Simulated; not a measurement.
**Computed properties of W**

W:
```
CELL_PARAMETERS angstrom
     -1.56807     1.56807     1.56807
      1.56807    -1.56807     1.56807
      1.56807     1.56807    -1.56807
ATOMIC_POSITIONS crystal
  W  0.00000 0.00000 0.00000
```

Space group Im-3m (No. 229), bcc (W type); conventional cell a = 3.1361 Å, b = 3.1361 Å, c = 3.1361 Å, α = 90.00°, β = 90.00°, γ = 90.00°.

Method: LDA (plane waves, PAW). Geometry: relaxed at this level of theory. Other levels are named where they apply.

**Cell and energy**

```json
{
 "volume_per_atom": "15.42 Å³",
 "density": "19.79 g/cm³"
}
```

**Electronic structure**

```json
{
 "electronic_character": "metallic (no gap)",
 "Density of states at the Fermi level": "0.43 states/eV per atom (mean over ±0.08 eV)"
}
```

**Mechanics**

```json
{
  "Bulk modulus (Birch–Murnaghan fit)": "335 GPa",
  "Pressure derivative B′": "4.0",
  "Elastic constants (relaxed ions, GPa)": "C11 = 567, C12 = 219, C44 = 150",
  "mechanical_stability": "stable (all eigenvalues of C positive)",
  "hill_bulk_and_shear_moduli": "335 and 159 GPa",
  "Young's modulus": "412 GPa",
  "Poisson's ratio": "0.30",
  "debye_temperature_from_the_elastic_constants": "378 K"
}
```

Measured values beside these (the calculation is for a static lattice, so differences also hold thermal and zero-point effects unless the basis says static lattice):

| quantity | measured | LDA | basis and source |
|---|---|---|---|
| a (Å) | 3.160 | 3.136 | static lattice; 0 K; static lattice: zero-point anharmonic expansion removed; as given in Daniel Mejia-Rodriguez, S. B. Trickey, Physical review. B. (2018), arXiv:1807.09216 |
| B₀ (GPa) | 312 | 335 | static lattice; 0 K; zero-point energy and finite temperature contributions removed; as given in Vázquez-Parga, Fernández-Martínez, Viñes, J. Chem. Theory Comput. (2023), doi:10.1021/acs.jctc.3c00612 |
| C11 (GPa) | 533 | 567 | 0 K or low temperature; 0 K; extrapolated to 0 K; zero-point effects included; as given in Rui Wang, Xiaoxiao Ma, Linfeng Zhang et al., Physical Review Materials (2022), arXiv:2209.12322 |
| C12 (GPa) | 205 | 219 | 0 K or low temperature; 0 K; extrapolated to 0 K; zero-point effects included; as given in Rui Wang, Xiaoxiao Ma, Linfeng Zhang et al., Physical Review Materials (2022), arXiv:2209.12322 |
| C44 (GPa) | 163 | 150 | 0 K or low temperature; 0 K; extrapolated to 0 K; zero-point effects included; as given in Rui Wang, Xiaoxiao Ma, Linfeng Zhang et al., Physical Review Materials (2022), arXiv:2209.12322 |

The cell was relaxed with LDA under the symmetry of its start. No spin polarisation was allowed. As this level gives no gap, shear constants depend on the k-mesh and smearing (Fermi–Dirac, 0.1 eV here). Scalar-relativistic: spin–orbit coupling is off unless named, which matters more the heavier the elements.

Potentials: the earlier of the program's two PAW sets. The files were generated under PBE; for other functionals the program regenerates the frozen cores, and for LDA and PBEsol the local potential too.
